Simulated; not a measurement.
According to plane-wave PAW PBE, BAs in the zinc blende structure (F-43m) relaxes to a = 4.809 Å. B has 4 nearest neighbours from 2.08 Å (tetrahedral); As has 4 nearest neighbours from 2.08 Å (tetrahedral). Its formation energy from the elements is -0.026 eV/atom, with no fitted shifts.

The Kohn–Sham gap is 1.20 eV (indirect). The valence maximum lies at Γ and the conduction minimum on the Γ–X line, 80 % of the way from Γ (6 equivalent valleys). Gap from PBE with spin–orbit coupling: 1.14 eV. The electron mass is 0.22, 0.22, 1.1 mₑ (principal values).

An equation-of-state fit gives a bulk modulus of 131 GPa.

Measured, for comparison: gap (eV) 1.82 [indirect, absorption edge; room temperature; sources disagree; as given in Joon Sang Kang, Man Li, Huan Wu et al., Applied Physics Letters (2019), arXiv:1911.11281] against 1.20 (1.14 with spin–orbit coupling); a (Å) 4.777 [room temperature; as given in M J Lucero, T M Henderson, G E Scuseria, Journal of Physics Condensed Matter (2012), arXiv:1111.4515] against 4.809; B₀ (GPa) 142 [temperature not stated; as given in PMC11618452 (zinc blende boron arsenide), quoting Tian et al.] against 131. The calculation is for a static lattice.

The cell was relaxed with PBE under the symmetry of its start. The references are the lowest solids computed at this level, not always the standard phases. Scalar-relativistic: spin–orbit coupling is off unless named, which matters more the heavier the elements.

Potentials: the earlier of the program's two PAW sets.
